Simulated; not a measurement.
Chalcopyrite ZnSnAs2 was calculated with r²SCAN (PAW).

Settings: plane-wave cutoff 560 eV, 8×8×8 k mesh, Fermi–Dirac smearing 0.01 eV, scalar-relativistic PAW data made under PBE.

Cell (relaxed at this level):

```cif
data_As8Sn4Zn4
_chemical_formula_sum 'Zn4 Sn4 As8'
_space_group_name_H-M_alt 'I-42d'
_space_group_IT_number 122
_space_group_name_Hall 'I -4 2bw'
_cell_length_a 5.86369
_cell_length_b 5.86369
_cell_length_c 11.76606
_cell_angle_alpha 90.000
_cell_angle_beta 90.000
_cell_angle_gamma 90.000
loop_
_atom_site_label
_atom_site_type_symbol
_atom_site_symmetry_multiplicity
_atom_site_Wyckoff_symbol
_atom_site_fract_x
_atom_site_fract_y
_atom_site_fract_z
_atom_site_occupancy
Zn1 Zn 4 a 0.00000 0.00000 0.00000 1
Sn1 Sn 4 b 0.00000 0.00000 0.50000 1
As1 As 8 d 0.22670 0.25000 0.12500 1
```
(The calculation used a cell of 8 atoms; values per cell refer to that cell.)

Estimate the bulk modulus, band gap and pressure derivative B′ of the bulk modulus that the calculation returns.


- bulk modulus = 62.2 GPa
- band gap = 0.33 eV
- pressure derivative B′ of the bulk modulus = 4.6

Measured, for comparison: band gap 0.75 eV (temperature not stated, not corrected to a static lattice, direct or pseudo-direct at Γ, our sources range from 0.65 to 0.75; as tabulated in Ghosh et al. (2024), arXiv:2401.16805).

Note: the bulk modulus comes from volumes at which shape and atoms were relaxed.

Spin–orbit coupling is not included.

Cost on a shared machine: roughly 40 core-minutes.
